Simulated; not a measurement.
Results of HSE06 form with 20 % exact exchange (PAW) for wurtzite BeO.

Run with plane-wave cutoff 460 eV, 12×12×6 k mesh (along the axes of the cell as run), Fermi–Dirac smearing 0.01 eV, scalar-relativistic PAW data made under PBE.

Cell (relaxed with PBEsol):

```xyz
4
Lattice="2.6928 0.0000 0.0000 -1.3464 2.3320 0.0000 0.0000 0.0000 4.3728" Properties=species:S:1:pos:R:3 pbc="T T T"
Be     0.0000     1.5547    -0.0005
Be     1.3464     0.7773     2.1859
O      0.0000     1.5547     1.6512
O      1.3464     0.7773     3.8376
```

Problem. Give the computed band gap.

Solution. 
- band gap: 9.17 eV (on the SCF k mesh) (direct)

Measured, for comparison: band gap 11.29 eV (zero-point renormalisation of 699 meV (computed, non-adiabatic AHC, without the lattice-expansion part) added back here; inputs from Miglio et al. (2020), arXiv:2011.12765). Computed (rounded) less measured: band gap -2.12 eV.

Note: cell and atoms aren't relaxed at this level (pressure -0.6 GPa).

Cost on a shared machine: roughly 2.1 core-minutes.
